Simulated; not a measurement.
# SiNH₂ (quartet): the correlation ladder at distance Si1–N2 = 2.306 Å, cc-pVDZ, part 2 of 2

Gaussian basis; cc-pVDZ, core rule «outside noble gas», up to 6 orbitals frozen.

## Step 8: CCSDT(Q) on UHF

Contents of in.yaml:

```yaml
crystal:
  periodic: [false, false, false]
  atoms:
    - {symbol: Si, position_ang: [0.000000, 0.000000, 0.701050]}
    - {symbol: N, position_ang: [0.000000, 0.000000, -1.604950]}
    - {symbol: H, position_ang: [0.000000, 1.301958, 1.384355]}
    - {symbol: H, position_ang: [0.000000, -1.301958, 1.384355]}
basis:
  gaussian: {orbitals: cc-pVDZ}
magnetization: {spin_polarized: true, initial_magnetization: 3}
correlation: {method: ccsdt_q, electrons: outside_noble_gas}
```

Started as:

```
> dft run in.yaml --threads 1 --pin off --events-out ev --progress --plain --max-ram 2393MiB
```

The program printed (excerpt; [...] marks lines left out):

```text
Functional definition: HF
  name "HF"
  cite "Fock, Z. Phys. 61, 126 (1930) doi:10.1007/BF01340294"
  parent pbe
[...]
777 factors; integrals over basis functions are off by at most 2.2e-7 eV
[...]
mean field -9371.15754985 eV, -344.3836879582 hartree, gradient 2.8e-6 eV, S^2 4.102250; 14 other end points of the search recorded, 0 dependent functions left out
determinant -9371.15754985 eV, -344.3836879582 hartree, with singles and doubles -9377.24527252 eV, -344.6074076398 hartree
determinant -9369.75335797 eV, -344.3320848586 hartree, with singles and doubles -9375.78374859 eV, -344.5536976263 hartree
determinant -9369.09183704 eV, -344.3077744127 hartree, with singles and doubles -9374.73291054 eV, -344.5150800403 hartree
determinant -9368.62808791 eV, -344.2907319465 hartree, with singles and doubles -9374.63421391 eV, -344.5114530060 hartree
[...]
determinant -9368.26004151 eV, -344.2772064907 hartree, with singles and doubles -9374.86659941 eV, -344.5199930155 hartree
determinant -9368.25143457 eV, -344.2768901915 hartree, with singles and doubles -9374.86750565 eV, -344.5200263192 hartree
determinant -9368.02965633 eV, -344.2687399915 hartree, with singles and doubles -9373.29452863 eV, -344.4622204801 hartree
6 core orbitals not correlated: weight in the atoms' cores, before any rotation towards them, 1.000 or more for the frozen orbitals, at most 0.000 for the correlated occupied ones
reference -9371.15754985 eV, -344.3836879582 hartree; 7, 4 occupied and 29, 32 virtual orbitals, 777 factors
second order -4.68988669 eV of doubles, -0.00000000 eV of singles
cycle   1  -5.50397611 eV  change   -8.1e-1 eV  update   8.8e-2
[...]
cycle  28  -6.38610718 eV  change   -6.6e-7 eV  update   6.0e-7
perturbative correction -0.02025477 eV, -0.0007443491 hartree
Total energy: -9377.56391180 eV, -344.6191174176 hartree
```

Wall time 17 s (1 thread of Intel Xeon 6975P-C, shared host); peak memory 0.29 GiB.

From the report: ⟨S²⟩ of the determinant 4.102 (pure quartet: 3.75); correlation -6.4064 eV; T1 0.057; largest double amplitude 0.17.

## Step 9: CASSCF and MRCISD+Q, 5 electrons in 5 orbitals

in.yaml: that of step 8 with these lines changed.

```diff
@@ -9,3 +9,3 @@
   gaussian: {orbitals: cc-pVDZ}
-magnetization: {spin_polarized: true, initial_magnetization: 3}
-correlation: {method: ccsdt_q, electrons: outside_noble_gas}
+magnetization: {spin_polarized: false, initial_magnetization: 3}
+correlation: {method: fic_mrcisd_q, electrons: outside_noble_gas, active_space: {window: {electrons: 5, orbitals: 5}}}
```

Launched as before.

The program printed (excerpt; [...] marks lines left out):

```text
Functional definition: HF
  name "HF"
  cite "Fock, Z. Phys. 61, 126 (1930) doi:10.1007/BF01340294"
  parent pbe
[...]
405 factors; integrals over basis functions are off by at most 1.2e-3 eV
[...]
mean field -9370.67603113 eV, -344.3659924716 hartree, gradient 2.6e-6 eV, S^2 3.750000; 2 other end points of the search recorded, 0 dependent functions left out
reference -9370.67603113 eV, -344.3659924716 hartree; 13, 10 occupied and 29, 32 virtual orbitals, 405 factors
state -9371.90710340 eV, -344.4112335433 hartree
contracted CI cycle   1: correlation 0.00000000 eV, 0.0000000000 hartree, residual 1.91e1 eV
contracted CI cycle   2: correlation -5.02823704 eV, -0.1847843029 hartree, residual 2.59e0 eV
contracted CI cycle   3: correlation -5.14797251 eV, -0.1891845003 hartree, residual 6.48e-1 eV
contracted CI cycle   4: correlation -5.15579755 eV, -0.1894720653 hartree, residual 1.77e-1 eV
contracted CI cycle   5: correlation -5.15637467 eV, -0.1894932740 hartree, residual 6.19e-2 eV
contracted CI cycle   6: correlation -5.15644315 eV, -0.1894957905 hartree, residual 2.37e-2 eV
contracted CI cycle   7: correlation -5.15645466 eV, -0.1894962135 hartree, residual 8.03e-3 eV
contracted CI cycle   8: correlation -5.15645594 eV, -0.1894962608 hartree, residual 2.64e-3 eV
contracted CI cycle   9: correlation -5.15645607 eV, -0.1894962653 hartree, residual 7.87e-4 eV
state -9371.90710340 eV, -344.4112335433 hartree; corrected -9377.53405200 eV, -344.6180200902 hartree
Total energy: -9377.53405200 eV, -344.6180200902 hartree
```

Wall time 0.84 s (1 thread of Intel Xeon 6975P-C, shared host).

From the report: 9 determinants; active occupations 1.82, 1.02, 1.00, 0.98, 0.18.

## Step 10: CASSCF and NEVPT2, 5 electrons in 5 orbitals

in.yaml: that of step 9 with these lines changed.

```diff
@@ -10,2 +10,2 @@
 magnetization: {spin_polarized: false, initial_magnetization: 3}
-correlation: {method: fic_mrcisd_q, electrons: outside_noble_gas, active_space: {window: {electrons: 5, orbitals: 5}}}
+correlation: {method: sc_nevpt2, electrons: outside_noble_gas, active_space: {window: {electrons: 5, orbitals: 5}}}
```

Same command.

The program printed:

```text
Functional definition: HF
  name "HF"
  cite "Fock, Z. Phys. 61, 126 (1930) doi:10.1007/BF01340294"
  parent pbe
  exchange = exact_x
  correlation = 0
405 factors; integrals over basis functions are off by at most 1.2e-3 eV
mean field evaluation 1: about -9369.7799 eV, gradient 1.1e1 eV
mean field evaluation 2: about -9369.8021 eV, gradient 1.1e1 eV
mean field evaluation 4: about -9370.6585 eV, gradient 1.1e0 eV
mean field evaluation 8: about -9370.6760 eV, gradient 7.5e-5 eV
mean field evaluation 16: about -9370.6487 eV, gradient 6.3e-1 eV
mean field -9370.67603113 eV, -344.3659924716 hartree, gradient 2.6e-6 eV, S^2 3.750000; 2 other end points of the search recorded, 0 dependent functions left out
reference -9370.67603113 eV, -344.3659924716 hartree; 13, 10 occupied and 29, 32 virtual orbitals, 405 factors
state -9371.90710340 eV, -344.4112335433 hartree
state -9371.90710340 eV, -344.4112335433 hartree; corrected -9376.41035621 eV, -344.5767250317 hartree
Total energy: -9376.41035621 eV, -344.5767250317 hartree
```

It took 0.45 s on 1 thread of Intel Xeon 6975P-C, shared host.

From the report: 9 determinants; active occupations 1.82, 1.02, 1.00, 0.98, 0.18.

## Step 11: CASSCF and MRCISD+Q, 11 electrons in 10 orbitals

in.yaml: that of step 10 with these lines changed.

```diff
@@ -10,2 +10,2 @@
 magnetization: {spin_polarized: false, initial_magnetization: 3}
-correlation: {method: sc_nevpt2, electrons: outside_noble_gas, active_space: {window: {electrons: 5, orbitals: 5}}}
+correlation: {method: fic_mrcisd_q, electrons: outside_noble_gas, active_space: {window: {electrons: 11, orbitals: 10}, shells: [{species: H, l: s, shell: 1}, {species: "N", l: s, shell: 2}, {species: "N", l: p, shell: 2}, {species: Si, l: s, shell: 3}, {species: Si, l: p, shell: 3}]}}
```

Same command.

The program printed (excerpt; [...] marks lines left out):

```text
Functional definition: HF
  name "HF"
  cite "Fock, Z. Phys. 61, 126 (1930) doi:10.1007/BF01340294"
  parent pbe
[...]
777 factors; integrals over basis functions are off by at most 2.2e-7 eV
[...]
mean field -9370.67609442 eV, -344.3659947976 hartree, gradient 2.5e-6 eV, S^2 3.750000; 2 other end points of the search recorded, 0 dependent functions left out
reference -9370.67609442 eV, -344.3659947976 hartree; 13, 10 occupied and 29, 32 virtual orbitals, 777 factors
state -9372.89891250 eV, -344.4476818551 hartree
contracted CI cycle   1: correlation 0.00000000 eV, 0.0000000000 hartree, residual 1.79e1 eV
contracted CI cycle   2: correlation -4.18723226 eV, -0.1538779473 hartree, residual 3.12e0 eV
contracted CI cycle   3: correlation -4.33254763 eV, -0.1592181888 hartree, residual 6.73e-1 eV
contracted CI cycle   4: correlation -4.33986972 eV, -0.1594872705 hartree, residual 1.55e-1 eV
contracted CI cycle   5: correlation -4.34023381 eV, -0.1595006505 hartree, residual 3.17e-2 eV
contracted CI cycle   6: correlation -4.34024998 eV, -0.1595012448 hartree, residual 7.27e-3 eV
contracted CI cycle   7: correlation -4.34025076 eV, -0.1595012734 hartree, residual 1.64e-3 eV
contracted CI cycle   8: correlation -4.34025080 eV, -0.1595012749 hartree, residual 3.69e-4 eV
state -9372.89891250 eV, -344.4476818551 hartree; corrected -9377.54616207 eV, -344.6184651271 hartree
Total energy: -9377.54616207 eV, -344.6184651271 hartree
Checks for a lower state left out: starts, orbital_swaps
```

Wall time 6.5 s (1 thread of Intel Xeon 6975P-C, shared host); peak memory 0.57 GiB.

From the report: 6,300 determinants; active occupations 2.00, 1.98, 1.97, 1.84, 1.01, 1.00, 0.99, 0.17, 0.03, 0.02.

## Step 12: CASSCF and NEVPT2, 11 electrons in 10 orbitals

Contents of in.yaml:

```yaml
crystal:
  periodic: [false, false, false]
  atoms:
    - {symbol: Si, position_ang: [0.000000, 0.000000, 0.701050]}
    - {symbol: N, position_ang: [0.000000, 0.000000, -1.604950]}
    - {symbol: H, position_ang: [0.000000, 1.301958, 1.384355]}
    - {symbol: H, position_ang: [0.000000, -1.301958, 1.384355]}
basis:
  gaussian: {orbitals: cc-pVDZ}
magnetization: {spin_polarized: false, initial_magnetization: 3}
correlation: {method: sc_nevpt2, electrons: outside_noble_gas, active_space: {window: {electrons: 11, orbitals: 10}, shells: [{species: H, l: s, shell: 1}, {species: "N", l: s, shell: 2}, {species: "N", l: p, shell: 2}, {species: Si, l: s, shell: 3}, {species: Si, l: p, shell: 3}]}}
```

The command is unchanged.

The program printed:

```text
Functional definition: HF
  name "HF"
  cite "Fock, Z. Phys. 61, 126 (1930) doi:10.1007/BF01340294"
  parent pbe
  exchange = exact_x
  correlation = 0
777 factors; integrals over basis functions are off by at most 2.2e-7 eV
mean field evaluation 1: about -9369.7812 eV, gradient 1.1e1 eV
mean field evaluation 2: about -9369.8022 eV, gradient 1.1e1 eV
mean field evaluation 4: about -9370.6586 eV, gradient 1.1e0 eV
mean field evaluation 8: about -9370.6761 eV, gradient 7.4e-5 eV
mean field evaluation 16: about -9370.6492 eV, gradient 6.3e-1 eV
mean field -9370.67609442 eV, -344.3659947976 hartree, gradient 2.5e-6 eV, S^2 3.750000; 2 other end points of the search recorded, 0 dependent functions left out
reference -9370.67609442 eV, -344.3659947976 hartree; 13, 10 occupied and 29, 32 virtual orbitals, 777 factors
state -9372.89891250 eV, -344.4476818551 hartree
state -9372.89891250 eV, -344.4476818551 hartree; corrected -9376.48329026 eV, -344.5794053084 hartree
Total energy: -9376.48329026 eV, -344.5794053084 hartree
Checks for a lower state left out: starts, orbital_swaps
```

Run time: 3 s. Hardware: 1 thread of Intel Xeon 6975P-C, shared host.

From the report: 6,300 determinants; active occupations 2.00, 1.98, 1.97, 1.84, 1.01, 1.00, 0.99, 0.17, 0.03, 0.02.

## Step 13: How many determinants matter

Natural occupations of the CASSCF valence state about the gap (report; correlated orbitals 1 to 10): 1.997, 1.977, 1.971, 1.838, 1.014, 1.000, 0.986, 0.171, 0.028, 0.018. The count of effectively unpaired electrons, Σ n²(2 − n)², is 3.20; a single determinant of this spin has 3.

## Step 14: The ladder

No level here is safe as a reference; RCCSDT(Q) serves as a yardstick only. Rows without a time come out of other runs: HF, MP2 and CCSD of CCSD(T), CCSDT of CCSDT(Q), CASSCF and MRCISD of the multireference runs.

Differences are taken before rounding.

```tsv
method	energy from the lowest RHF (kcal/mol)	from RCCSDT(Q) (kcal/mol)	time
RHF	0.00	+158.81	
UHF	-11.10	+147.70	
RMP2	-124.09	+34.72	
UMP2	-119.25	+39.55	
CISD	-140.26	+18.54	4.1 s
RCCSD	-151.79	+7.02	
UCCSD	-151.91	+6.89	
RCCSD(T)	-156.82	+1.99	2.2 s
UCCSD(T)	-156.48	+2.33	5.5 s
BCCD(T)	-156.74	+2.07	2.4 s
RCCSDT	-158.35	+0.46	
UCCSDT	-158.37	+0.44	
RCCSDT(Q)	-158.81	0	14 s
UCCSDT(Q)	-158.84	-0.03	17 s
CASSCF pair	-28.39	+130.42	
NEVPT2 pair	-132.24	+26.57	0.45 s
MRCISD pair	-147.30	+11.51	
MRCISD+Q pair	-158.15	+0.66	0.84 s
CASSCF valence	-51.26	+107.55	
NEVPT2 valence	-133.92	+24.89	3 s
MRCISD valence	-151.35	+7.46	
MRCISD+Q valence	-158.43	+0.38	6.5 s
```

Among the levels timed on like hardware and quicker than the yardstick, those that no quicker one beats, quickest first: NEVPT2 pair (0.45 s, +26.57 kcal/mol); MRCISD+Q pair (0.84 s, +0.66 kcal/mol); MRCISD+Q valence (6.5 s, +0.38 kcal/mol).

## Step 15: Results

This closing draws on all 2 parts.

| quantity | value |
| --- | --- |
| RCCSDT(Q) below the RHF energy | -6.8865 eV |
| RMP2 from RCCSDT(Q) | +34.72 kcal/mol |
| UMP2 from RCCSDT(Q) | +39.55 kcal/mol |
| RCCSD from RCCSDT(Q) | +7.02 kcal/mol |
| RCCSD(T) from RCCSDT(Q) | +1.99 kcal/mol |
| UCCSD(T) from RCCSDT(Q) | +2.33 kcal/mol |
| UCCSDT(Q) from RCCSDT(Q) | -0.03 kcal/mol |
| NEVPT2 pair from RCCSDT(Q) | +26.57 kcal/mol |
| MRCISD+Q pair from RCCSDT(Q) | +0.66 kcal/mol |
| NEVPT2 valence from RCCSDT(Q) | +24.89 kcal/mol |
| T1 diagnostic | 0.028 |
| effectively unpaired electrons | 3.20 |

What this shows: RCCSD(T) misses by +1.99 kcal/mol, 1.3 % of the correlation energy. One determinant dominates. Warnings: spin contamination.
